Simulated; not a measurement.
Ti: computed property card

Ti:
```yaml
crystal:
  lattice:
    - [2.90139, 0.00000, 0.00000]
    - [-1.45069, 2.51268, 0.00000]
    - [0.00000, 0.00000, 4.58590]
  atoms:
    - { symbol: Ti, position: [0.33333, 0.66667, 0.25000] }
    - { symbol: Ti, position: [0.66667, 0.33333, 0.75000] }
```

Space group P6_3/mmc (No. 194), hcp (Mg type); conventional cell a = b = 2.9014 Å, c = 4.5859 Å, α = β = 90.00°, γ = 120.00°.

Method: plane-wave PAW PBEsol. The cell and atoms are relaxed at this level. Other levels are named where they apply.

Cell and energy:

```
Quantity             Result
---------------  ----------
Volume per atom    16.72 Å³
Density          4.75 g/cm³
```

Electronic structure:

```
Property                                                                     Value
------------------------------------  --------------------------------------------
Electronic character                                             metallic (no gap)
Density of states at the Fermi level  0.88 states/eV per atom (mean over ±0.08 eV)
```

Mechanics:

```
Item                                                                                           Result
--------------------------------------------  -------------------------------------------------------
Bulk modulus (Birch–Murnaghan fit)                                                            119 GPa
Pressure derivative B′                                                                            3.6
Elastic constants (relaxed ions, GPa)         C11 = 168, C12 = 104, C13 = 83.1, C33 = 199, C44 = 38.8
Mechanical stability                                           stable (all eigenvalues of C positive)
Hill bulk and shear moduli                                                           119 and 38.6 GPa
Young's modulus                                                                               105 GPa
Poisson's ratio                                                                                  0.35
Debye temperature from the elastic constants                                                    373 K
```

Phonons:

```
Quantity                                        Value
-----------------------------  ----------------------
Highest zone-centre frequency                204 cm⁻¹
Zone-centre stability          no imaginary mode at Γ
```

Measured values beside these (the calculation is for a static lattice, so differences also hold thermal and zero-point effects unless the basis says static lattice):

| quantity | measured | PBEsol | basis and source |
|---|---|---|---|
| V (Å³/atom) | 17.50 | 16.72 | static lattice; 0 K; as given in K. Lejaeghere, V. Van Speybroeck, G. Van Oost et al., Critical reviews in solid state and materials sciences (2013), arXiv:1204.2733 |
| B₀ (GPa) | 108 | 119 | static lattice; 0 K; zero-point energy and finite temperature contributions removed; as given in Vázquez-Parga, Fernández-Martínez, Viñes, J. Chem. Theory Comput. (2023), doi:10.1021/acs.jctc.3c00612 |
| C11 (GPa) | 176 | 168 | 0 K or low temperature; 4 K; as given in Alberto Ferrari, Malte Schröder, Yury Lysogorskiy et al., Modelling and Simulation in Materials Science and Engineering (2019), arXiv:1905.01197 |
| C12 (GPa) | 87.0 | 104 | 0 K or low temperature; 4 K; as given in Alberto Ferrari, Malte Schröder, Yury Lysogorskiy et al., Modelling and Simulation in Materials Science and Engineering (2019), arXiv:1905.01197 |
| C13 (GPa) | 68.0 | 83.1 | 0 K or low temperature; 4 K; as given in Alberto Ferrari, Malte Schröder, Yury Lysogorskiy et al., Modelling and Simulation in Materials Science and Engineering (2019), arXiv:1905.01197 |
| C33 (GPa) | 191 | 199 | 0 K or low temperature; 4 K; as given in Alberto Ferrari, Malte Schröder, Yury Lysogorskiy et al., Modelling and Simulation in Materials Science and Engineering (2019), arXiv:1905.01197 |
| C44 (GPa) | 51.0 | 38.8 | 0 K or low temperature; 4 K; as given in Alberto Ferrari, Malte Schröder, Yury Lysogorskiy et al., Modelling and Simulation in Materials Science and Engineering (2019), arXiv:1905.01197 |

The PBEsol relaxation kept the symmetry of its start. No spin polarisation was allowed. As this level gives no gap, shear constants depend on the k-mesh and smearing (Fermi–Dirac, 0.1 eV here). As this level gives no gap, phonon frequencies hold no LO–TO term and depend on the k-mesh and smearing (Fermi–Dirac, 0.1 eV here). Axis ratios of metals converge slowly with the k-mesh, so a and c are less sure than the volume.

Potentials: the earlier of the program's two PAW sets. The files were generated under PBE; for other functionals the program regenerates the frozen cores, and for LDA and PBEsol the local potential too.
